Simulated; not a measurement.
According to PBE+D3(BJ) (plane waves, PAW), Sn in the diamond structure (Fd-3m) relaxes to a = 6.573 Å. Sn has 4 nearest neighbours from 2.85 Å (tetrahedral).

Electronic character: metallic (no gap).

Measured, for comparison: gap (eV) 0.00 [temperature not stated; as given in arXiv:1807.05623] against 0.00 (no spin–orbit coupling); a (Å) 6.477 [static lattice; 0 K; as given in Daniel Mejia-Rodriguez, S. B. Trickey, Physical review. B. (2018), arXiv:1807.09216] against 6.573. The calculation is for a static lattice.

This is a known low-temperature phase of the composition, computed here at zero pressure and temperature. Symmetry was held in the PBE+D3(BJ) relaxation; its stability against distortions is not shown here. The pairwise dispersion correction was not fitted to metals. Spin–orbit coupling is left out wherever it is not named.

Potentials: the later of the program's two PAW sets.
